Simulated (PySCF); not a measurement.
# CH2O− (SMILES [CH2][O-]) at UPBE0/STO-3G

What is the vertical ionisation energy of CH2O− at UPBE0/STO-3G? The job is set up through a Python script.

The results are computed with PySCF 2.14.0.

13 further runs of the same task are left out: 3 that didn't finish, 10 set aside as unsound or not needed.

### Step 1. Starting point

CH2O− has 4 atoms, charge -1, and is taken as a doublet. As SMILES, `[CH2][O-]`. The coordinates come from a GFN2-xTB relaxation.

Bond lengths: C1–O2 1.311 Å, C1–H3 1.124 Å, C1–H4 1.124 Å. Angles: O2–C1–H3 118.5°, O2–C1–H4 118.5°, H3–C1–H4 110.3°.

### Step 2. The energy at UPBE0/STO-3G

input.xyz

```xyz
4

C      0.036110    -0.032540    -0.180550
O      1.007360     0.694860     0.314680
H     -0.979250     0.436130    -0.296840
H     -0.064230    -1.098450     0.162710
```

job.py

```python
# [CH2][O-]
from pyscf import gto, dft

mol = gto.M(
    atom='input.xyz',
    max_memory=1860,
    verbose=4,
    charge=-1,
    basis='sto-3g',
    spin=1,
)

mf = dft.UKS(mol)
mf.xc = 'pbe0'
mf.conv_tol = 1e-10
mf.grids.level = 5
mf.kernel()
if not mf.converged:
    mf = mf.newton().run(mf.mo_coeff, mf.mo_occ)

e_tot = mf.e_tot
print('E(%s) = %.9f' % ('PBE0', e_tot))
```

Started as:

```console
OMP_NUM_THREADS=1 python job.py
```

Standard output:

```text
PySCF version 2.14.0

[INPUT] num. atoms = 4
[INPUT] num. electrons = 17
[INPUT] charge = -1
[INPUT] spin (= nelec alpha-beta = 2S) = 1
[INPUT] symmetry False subgroup None
[INPUT] Mole.unit = angstrom
[INPUT] Symbol           X                Y                Z      unit          X                Y                Z       unit  Magmom
[INPUT]  1 C      0.036110000000  -0.032540000000  -0.180550000000 AA    0.068238010358  -0.061491688093  -0.341190051790 Bohr   0.0
[INPUT]  2 O      1.007360000000   0.694860000000   0.314680000000 AA    1.903634508842   1.313095094915   0.594659016878 Bohr   0.0
[INPUT]  3 H     -0.979250000000   0.436130000000  -0.296840000000 AA   -1.850514307480   0.824166254707  -0.560946302816 Bohr   0.0
[INPUT]  4 H     -0.064230000000  -1.098450000000   0.162710000000 AA   -0.121377108981  -2.075769661528   0.307477337728 Bohr   0.0

nuclear repulsion = 29.3577171283819
number of shells = 8
number of NR pGTOs = 36
number of NR cGTOs = 12
basis = sto-3g
ecp = {}

******** <class 'pyscf.dft.uks.UKS'> ********
method = UKS
initial guess = minao
damping factor = 0
level_shift factor = 0
DIIS = <class 'pyscf.scf.diis.CDIIS'>
diis_start_cycle = 1
diis_space = 8
diis_damp = 0
SCF conv_tol = 1e-10
SCF conv_tol_grad = None
SCF max_cycles = 50
direct_scf = True
direct_scf_tol = 1e-13
number electrons alpha = 9  beta = 8
XC library pyscf.dft.libxc version 7.0.0
    S. Lehtola, C. Steigemann, M. J.T. Oliveira, and M. A.L. Marques.,  SoftwareX 7, 1–5 (2018)
XC functionals = pbe0
radial grids:
    Treutler-Ahlrichs [JCP 102, 346 (1995); DOI:10.1063/1.469408] (M4) radial grids

becke partition: Becke, JCP 88, 2547 (1988); DOI:10.1063/1.454033
pruning grids: <function nwchem_prune>
grids dens level: 5
symmetrized grids: False
atomic radii adjust function: <function treutler_atomic_radii_adjust>
small_rho_cutoff = 0
Set gradient conv threshold to 1e-05
tot grids = 133040
init E= -112.810108943782
[... the frontier-level lines of each cycle are left out ...]

cycle= 1 E= -112.49997985724  delta_E= 0.31  |g|= 0.381  |ddm|= 1.86
cycle= 2 E= -112.338944060344  delta_E= 0.161  |g|= 0.712  |ddm|= 1.59
cycle= 3 E= -112.630250899436  delta_E= -0.291  |g|= 0.0453  |ddm|= 0.962
cycle= 4 E= -112.632044086264  delta_E= -0.00179  |g|= 0.0246  |ddm|= 0.112
cycle= 5 E= -112.632406502519  delta_E= -0.000362  |g|= 0.00639  |ddm|= 0.0289
cycle= 6 E= -112.632444023134  delta_E= -3.75e-05  |g|= 0.000235  |ddm|= 0.0179
cycle= 7 E= -112.63244410227  delta_E= -7.91e-08  |g|= 5.66e-05  |ddm|= 0.000651
cycle= 8 E= -112.632444107057  delta_E= -4.79e-09  |g|= 8.78e-06  |ddm|= 0.000186
cycle= 9 E= -112.632444107165  delta_E= -1.08e-10  |g|= 1.16e-06  |ddm|= 2.57e-05
cycle= 10 E= -112.632444107167  delta_E= -2.44e-12  |g|= 3.3e-07  |ddm|= 4.22e-06
Extra cycle  E= -112.632444107167  delta_E= -1.42e-13  |g|= 2.02e-07  |ddm|= 1.13e-06
converged SCF energy = -112.632444107167  <S^2> = 0.75113896  2S+1 = 2.0011386
E(PBE0) = -112.632444107
```

Wall time 4.2 s (1 thread of Arm Neoverse N1, shared host); peak memory 0.17 GiB.

### Step 3. Singlet neutral CH2O

run.py

```python
from pyscf import gto, dft

mol = gto.M(
    atom='''
C      0.068238    -0.061492    -0.341190
O      1.903635     1.313095     0.594659
H     -1.850514     0.824166    -0.560946
H     -0.121377    -2.075770     0.307477
''',
    spin=0,
    verbose=3,
    max_memory=1860,
    basis='sto-3g',
    unit='bohr',
)

myscf = dft.RKS(mol, xc='pbe0')
myscf.grids.level = 5
myscf.conv_tol = 1e-10
myscf.kernel()
if not myscf.converged:
    myscf = myscf.newton().run(myscf.mo_coeff, myscf.mo_occ)

e_final = myscf.e_tot
print('E = %.10f Eh' % e_final)
```

Started as:

```console
OMP_NUM_THREADS=1 python run.py
```

Standard output:

```text
converged SCF energy = -112.825655018796
E = -112.8256550188 Eh
```

Wall time 2.4 s (1 thread of Arm Neoverse N1, shared host); peak memory 0.17 GiB.

### Step 4. What came out

Level: UPBE0/STO-3G.

| quantity | value |
| --- | --- |
| doublet CH2O−: total energy | -112.63244 Eh |
| doublet CH2O−: HOMO energy (highest over α and β) | 9.59 eV |
| doublet CH2O−: LUMO energy (lowest over α and β) | 14.82 eV |
| doublet CH2O−: ⟨S²⟩ | 0.751 |
| singlet neutral CH2O: total energy | -112.82566 Eh |
| singlet neutral CH2O: dipole moment | 1.36 D |
| singlet neutral CH2O: HOMO energy | -4.57 eV |
| singlet neutral CH2O: LUMO energy | 1.01 eV |
| singlet neutral CH2O: HOMO–LUMO gap | 5.58 eV |
| vertical detachment energy (to the singlet neutral) | -5.258 eV |

In words: The species is unbound against losing an electron at this level, by 5.26 eV (−507 kJ/mol); missing correlation or diffuse functions can give that sign where the real anion is bound. Only the singlet of the ionised species was computed; a triplet could lie lower. In a minimal basis such a difference can be off by several eV, whatever the method. The HOMO (doublet CH2O−) lies at positive energy, 9.59 eV; only total energies tell whether the electron is bound. Mulliken charges (singlet neutral CH2O) run from -0.13 on O2 to +0.08 on H3; they depend strongly on the basis.
